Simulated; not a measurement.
We consider rock-salt HfC, described by RPBE (plane waves, PAW).

Total energies, extrapolated to zero smearing (they compare only within this program, potentials and cutoff):

```json
[
 {"system": "rock-salt HfC, relaxed", "energy (eV/atom)": "-7993.8994"},
 {"system": "hcp Hf", "energy (eV/atom)": "-15733.7909"},
 {"system": "graphite", "energy (eV/atom)": "-252.2591"}
]
```

### Question
Work out the formation enthalpy per atom.

### Answer
ΔH_f ≈ ΔE = -7993.8994 − [1 × (-15733.7909) + 1 × (-252.2591)]/2 = -0.874 eV/atom (0 K, no vibrations). The reference value is -1.171 ± 0.03 eV/atom (measured, 298 K, copied from a table, unchecked, not corrected to a static lattice; as tabulated in Wang et al. (2021), doi:10.1038/s41598-021-94550-5), a difference of +0.297 eV/atom.

Spin–orbit coupling is left out; its size isn't shown.

The PAW data were made under PBE.
